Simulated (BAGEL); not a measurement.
# CO (carbon monoxide) at CASPT2(10,8)/aug-cc-pVTZ (density fitting with cc-pvqz-jkfit)

What is the vertical ionisation energy of CO (carbon monoxide) at CASPT2(10,8)/aug-cc-pVTZ (density fitting with cc-pvqz-jkfit)? 

Program for the calculation: BAGEL 1.2.2.

2 further runs of the same task are left out: 2 set aside as unsound or not needed. Runs told in other sessions of the task aren't counted.

**What was measured.**

NIST CCCBDB quotes, for the gas: vertical ionisation energy 14.01 eV.

The runs below are set against these values where they give the same quantity.

### 1 Starting point

The species is CO (2 atoms), meant as a singlet with charge 0. SMILES: `[C-]#[O+]`. The shape is that of a PBE0-D4/def2-TZVP optimisation.

Bond lengths: C1–O2 1.123 Å.

### 2 A single-point energy at CASPT2(10,8)/aug-cc-pVTZ (density fitting with cc-pvqz-jkfit)

calc.json

```json
{ "bagel" : [

{
  "title" : "molecule",
  "basis" : "aug-cc-pvtz.json",
  "df_basis" : "cc-pvqz-jkfit",
  "angstrom" : "true",
  "geometry" : [
    { "atom" : "C", "xyz" : [    0.479900,   -0.155100,    0.247200 ] },
    { "atom" : "O", "xyz" : [   -0.479900,    0.155100,   -0.247200 ] }
  ]
},
{
  "title" : "hf"
},
{
  "title" : "casscf",
  "nstate" : 1,
  "nact" : 8,
  "nclosed" : 2,
  "maxiter" : 200,
  "natocc" : "true"
},
{
  "title" : "print",
  "file" : "orbitals.molden",
  "orbitals" : "true"
},
{
  "title" : "smith",
  "method" : "caspt2",
  "ms" : "true",
  "xms" : "true",
  "sssr" : "true",
  "shift" : 0.0,
  "ncore" : 2
}

]}
```

The basis set aug-cc-pVTZ is read from a file made from the Basis Set Exchange's data (not shown).

The run is started by

```
BAGEL_NUM_THREADS=1 BAGEL calc.json > calc.out
```

Output:

```text
* using 1 threads per process

  ===============================================================
  ===============================================================

  *** Geometry ***

  { "atom" : "C", "xyz" : [      0.906880,     -0.293097,      0.467140 ] },
  { "atom" : "O", "xyz" : [     -0.906880,      0.293097,     -0.467140 ] },

  Number of auxiliary basis functions:      212

  Since a DF basis is specified, we compute 2- and 3-index integrals:
    o Being stored without compression. Storage requirement is 0.014 GB

  Number of basis functions:       92
  Number of electrons      :       14

    * METHOD: MOLECULE                             0.05

  *** RHF ***

  === Nuclear Repulsion ===
    22.6117832932

      * DIIS with orbital gradients will be used.

  === RHF iteration (aug-cc-pvtz.json) ===
      0       -112.66025626          0.02187373           0.01
      1       -112.69585712          0.02143092           0.01
      2       -112.78123055          0.00143888           0.01
      3       -112.78192982          0.00034190           0.01
      4       -112.78196668          0.00006307           0.01
      5       -112.78196782          0.00000761           0.01
      6       -112.78196785          0.00000146           0.01
      7       -112.78196785          0.00000040           0.01
      8       -112.78196785          0.00000007           0.01
      9       -112.78196785          0.00000002           0.01
     10       -112.78196785          0.00000000           0.01
    * SCF iteration converged.

    * Permanent dipole moment:
           (   -0.081620,     0.026379,    -0.042043) a.u.

    * METHOD: HF                                   0.17

  ---------------------------
      CASSCF calculation
  ---------------------------

    * nstate   :      1
    * nclosed  :      2
    * nact     :      8
    * nvirt    :     82
  === CASSCF iteration (aug-cc-pvtz.json) ===

    * Using the second-order algorithm

      0  0      -112.78318393     4.29e-04      0.03

      1  0      -112.82908272     5.40e-03      0.13

      2  0      -112.87782457     2.93e-03      0.14

      3  0      -112.89593321     1.12e-03      0.13

      4  0      -112.90149112     1.03e-03      0.15

      5  0      -112.90606459     1.03e-03      0.15

      6  0      -112.90979612     9.18e-04      0.16

      7  0      -112.91178014     6.45e-04      0.16

      8  0      -112.91242969     3.66e-04      0.17

      9  0      -112.91258478     1.83e-04      0.17

     10  0      -112.91261692     8.53e-05      0.17

     11  0      -112.91262322     3.84e-05      0.17

     12  0      -112.91262443     1.70e-05      0.17

     13  0      -112.91262466     7.49e-06      0.16

     14  0      -112.91262471     3.28e-06      0.16

     15  0      -112.91262471     1.43e-06      0.17

     16  0      -112.91262472     6.27e-07      0.17

     17  0      -112.91262472     2.74e-07      0.17

     18  0      -112.91262472     1.20e-07      0.15

     19  0      -112.91262472     5.23e-08      0.14

     20  0      -112.91262472     2.29e-08      0.13

     21  0      -112.91262472     1.00e-08      0.12

    * Second-order optimization converged. *

     guess   0:   closed 11111...             open ........

  === FCI iteration ===

      0  0      -112.77810372     1.07e-02      0.00
      1  0      -112.89858887     3.97e-03      0.00
      2  0      -112.91089324     1.35e-03      0.00
      3  0      -112.91246455     4.00e-04      0.00
      4  0      -112.91261407     1.10e-04      0.00
      5  0      -112.91262430     2.06e-05      0.00
      6  0      -112.91262469     4.72e-06      0.00
      7  0      -112.91262471     1.56e-06      0.00
      8  0      -112.91262472     4.39e-07      0.00
      9  0      -112.91262472     1.22e-07      0.00
     10  0      -112.91262472     3.54e-08      0.00
     11  0      -112.91262472     8.55e-09      0.00
     12  0      -112.91262472     1.96e-09      0.00
     13  0      -112.91262472     4.24e-10      0.00
     14  0 *    -112.91262472     9.36e-11      0.00

     * ci vector, state   0, <S^2> = 0.0000
       22222...    -0.9713933529
       2222.2..     0.0978318615
       222.2.2.     0.0978318615
       222abab.    -0.0673388091
       222baba.    -0.0673388091

    * METHOD: CASSCF                               3.30

    * METHOD: PRINT                                0.02

  === SMITH program ===

    * freezing 2 orbitals

    * Approximate memory requirement for SMITH calulation per MPI process:
      o Storage requirement for T-amplitude, lambda, and residual is 0.01 GB
      o Storage requirement for MO integrals is 0.00 GB
    * Calculating and saving rdm4f

    * Zeroth order energy : state  0       -8.2947015168

    * CASPT2 iteration is performed using redundant basis

      ---- iteration ----

        0    -0.22271120     0.00849872      0.16
        1    -0.22453825     0.00096411      0.16
        2    -0.22458349     0.00012573      0.16
        3    -0.22458398     0.00001464      0.16
        4    -0.22458399     0.00000202      0.16
        5    -0.22458399     0.00000023      0.16

      -------------------

    * CASPT2 energy : state  0     -113.1372087087
        reference weight              0.9514472546

    * METHOD: SMITH                                2.05

  ===============================================================
```

Run time: 6 s. Hardware: 1 thread of Arm Neoverse V1, shared host; peak memory 0.22 GiB.

### 3 The doublet cation

calc.json

```json
{ "bagel": [

{
  "title": "molecule",
  "basis": "aug-cc-pvtz.json",
  "df_basis": "cc-pvqz-jkfit",
  "angstrom": "true",
  "geometry": [
    { "atom": "C", "xyz": [    0.479900,   -0.155100,    0.247200 ] },
    { "atom": "O", "xyz": [   -0.479900,    0.155100,   -0.247200 ] }
  ]
},
{
  "title": "hf",
  "charge": 2
},
{
  "title": "casscf",
  "nstate": 1,
  "nact": 8,
  "nclosed": 2,
  "charge": 1,
  "nspin": 1,
  "maxiter": 200,
  "natocc": "true"
},
{
  "title": "print",
  "file": "orbitals.molden",
  "orbitals": "true"
},
{
  "title": "smith",
  "method": "caspt2",
  "ms": "true",
  "xms": "true",
  "sssr": "true",
  "shift": 0.0,
  "ncore": 2
}

]}
```

The basis set aug-cc-pVTZ is read from a file made from the Basis Set Exchange's data (not shown).

The run is started by

```
BAGEL_NUM_THREADS=1 BAGEL calc.json > calc.out
```

Output:

```text
* using 1 threads per process

  ===============================================================
  ===============================================================

  *** Geometry ***

  { "atom" : "C", "xyz" : [      0.906880,     -0.293097,      0.467140 ] },
  { "atom" : "O", "xyz" : [     -0.906880,      0.293097,     -0.467140 ] },

  Number of auxiliary basis functions:      212

  Since a DF basis is specified, we compute 2- and 3-index integrals:
    o Being stored without compression. Storage requirement is 0.014 GB

  Number of basis functions:       92
  Number of electrons      :       14

    * METHOD: MOLECULE                             0.05

  *** RHF ***

  === Nuclear Repulsion ===
    22.6117832932

      * DIIS with orbital gradients will be used.

  === RHF iteration (aug-cc-pvtz.json) ===
      0       -111.00254483          0.03361171           0.01
      1       -110.79240206          0.05484981           0.01
      2       -111.23007720          0.00421117           0.01
      3       -111.23543968          0.00168750           0.01
      4       -111.23799523          0.00123109           0.01
      5       -111.24008824          0.00049207           0.01
      6       -111.24022451          0.00012244           0.01
      7       -111.24024125          0.00003971           0.01
      8       -111.24024152          0.00000506           0.01
      9       -111.24024152          0.00000080           0.01
     10       -111.24024152          0.00000013           0.01
     11       -111.24024152          0.00000004           0.01
     12       -111.24024152          0.00000001           0.01
     13       -111.24024152          0.00000001           0.01
    * SCF iteration converged.

    * Permanent dipole moment:
           (   -1.863315,     0.602209,    -0.959807) a.u.

    * METHOD: HF                                   0.18

  ---------------------------
      CASSCF calculation
  ---------------------------

    * nstate   :      1
    * nclosed  :      2
    * nact     :      8
    * nvirt    :     82
  === CASSCF iteration (aug-cc-pvtz.json) ===

    * Using the second-order algorithm

      0  0      -112.35893892     2.09e-02      0.05

      1  0      -112.40486903     2.13e-03      0.13

      2  0      -112.42386284     1.92e-03      0.11

      3  0      -112.44461580     1.77e-03      0.12

      4  0      -112.45022560     8.39e-04      0.13

      5  0      -112.45087850     3.08e-04      0.13

      6  0      -112.45095317     1.09e-04      0.13

      7  0      -112.45096244     3.87e-05      0.13

      8  0      -112.45096363     1.39e-05      0.13

      9  0      -112.45096379     5.02e-06      0.13

     10  0      -112.45096381     1.82e-06      0.13

     11  0      -112.45096381     6.59e-07      0.13

     12  0      -112.45096381     2.39e-07      0.13

     13  0      -112.45096381     8.68e-08      0.13

     14  0      -112.45096381     3.15e-08      0.12

     15  0      -112.45096381     1.14e-08      0.11

     16  0      -112.45096381     4.18e-09      0.11

    * Second-order optimization converged. *

     guess   0:   closed 1111....             open ....1...

  === FCI iteration ===

      0  0      -112.28394117     1.01e-02      0.00
      1  0      -112.42599919     4.25e-03      0.00
      2  0      -112.44573071     1.83e-03      0.00
      3  0      -112.45004421     7.37e-04      0.00
      4  0      -112.45082891     3.06e-04      0.00
      5  0      -112.45093195     1.32e-04      0.00
      6  0      -112.45095422     5.77e-05      0.00
      7  0      -112.45096079     3.49e-05      0.00
      8  0      -112.45096307     2.00e-05      0.00
      9  0      -112.45096373     7.57e-06      0.00
     10  0      -112.45096380     3.57e-06      0.00
     11  0      -112.45096381     1.09e-06      0.00
     12  0      -112.45096381     3.44e-07      0.00
     13  0      -112.45096381     1.00e-07      0.00
     14  0      -112.45096381     3.36e-08      0.00
     15  0      -112.45096381     1.18e-08      0.00
     16  0      -112.45096381     3.72e-09      0.00
     17  0      -112.45096381     1.23e-09      0.00
     18  0      -112.45096381     3.30e-10      0.00
     19  0 *    -112.45096381     8.21e-11      0.00

     * ci vector, state   0, <S^2> = 0.7500
       2222a...    -0.9543855456
       222.a2..    -0.1170587218
       22.2a.2.    -0.1170587218
       22baaba.     0.0759832623
       22abaab.     0.0759832623
       222aba..     0.0660581552
       22a2b.a.    -0.0660581552

    * METHOD: CASSCF                               2.10

    * METHOD: PRINT                                0.02

  === SMITH program ===

    * freezing 2 orbitals

    * Approximate memory requirement for SMITH calulation per MPI process:
      o Storage requirement for T-amplitude, lambda, and residual is 0.01 GB
      o Storage requirement for MO integrals is 0.00 GB
    * Calculating and saving rdm4f

    * Zeroth order energy : state  0      -10.6835407455

    * CASPT2 iteration is performed using redundant basis

      ---- iteration ----

        0    -0.18410168     0.00595066      0.16
        1    -0.18501454     0.00052443      0.15
        2    -0.18502930     0.00006100      0.15
        3    -0.18502945     0.00000643      0.15
        4    -0.18502945     0.00000078      0.15

      -------------------

    * CASPT2 energy : state  0     -112.6359932577
        reference weight              0.9625268784

    * METHOD: SMITH                                1.92

  ===============================================================
```

Wall time 4.5 s (1 thread of Arm Neoverse V1, shared host); peak memory 0.26 GiB.

### 4 Outcome

Level: CASPT2(10,8)/aug-cc-pVTZ (density fitting with cc-pvqz-jkfit), 2 core orbitals frozen.

```
                                          quantity          value
                          singlet CO: total energy  -113.13721 Eh
                      doublet cation: total energy  -112.63599 Eh
vertical ionisation energy (to the doublet cation)      13.639 eV
```

What this shows: Removing an electron at fixed nuclei costs 13.64 eV (315 kcal/mol). The measured vertical value is 14.01 eV (NIST CCCBDB): this level is 0.37 eV (2.6 %) too low.
